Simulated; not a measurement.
# Ni, first-principles data

Ni:
```yaml
crystal:
  lattice:
    - [0.00000, 1.75944, 1.75944]
    - [1.75944, 0.00000, 1.75944]
    - [1.75944, 1.75944, 0.00000]
  atoms:
    - { symbol: Ni, position: [0.00000, 0.00000, 0.00000] }
```
The run is spin-polarised; directions of the spins, atom by atom: ↑.

Space group Fm-3m (No. 225), fcc (Cu type); conventional cell a = 3.5189 Å, b = 3.5189 Å, c = 3.5189 Å, α = 90.00°, β = 90.00°, γ = 90.00°.

Method: PBE (plane waves, PAW). The cell and atoms are relaxed at this level. Other levels are named where they apply.

Cell and energy:

```yaml
volume_per_atom: 10.89 Å³
density: 8.95 g/cm³
```

Electronic structure:

```yaml
electronic_character: metallic (no gap)
Density of states at the Fermi level: 1.7 states/eV per atom (mean over ±0.08 eV)
```

Magnetism:

```yaml
magnetic_order: ferromagnetic
net_moment: 0.64 μB per atom
```

Mechanics:

```yaml
Bulk modulus (Birch–Murnaghan fit): 1990 kbar
Pressure derivative B′: 4.9
```

Measured values beside these (the calculation is for a static lattice, so differences also hold thermal and zero-point effects unless the basis says static lattice):

| quantity | measured | PBE | basis and source |
|---|---|---|---|
| a (Å) | 3.508 | 3.519 | static lattice; 0 K; static lattice: zero-point anharmonic expansion removed; as given in Daniel Mejia-Rodriguez, S. B. Trickey, Physical review. B. (2018), arXiv:1807.09216 |
| B₀ (GPa) | 192 | 199 | static lattice; 0 K; 0 K value with the zero-point phonon effect removed; as given in Daniel Mejia-Rodriguez, S. B. Trickey, Physical review. B. (2018), arXiv:1807.09216 |

The PBE relaxation kept the symmetry of its start. Spin order of the final state: ferromagnetic, chosen from 3 collinear starts compared on coarse meshes (ties went to the first, and starts can fall back to one state), not a proven ground state. Textbook magnetic order: ferromagnetic.

Potentials: the earlier of the program's two PAW sets.
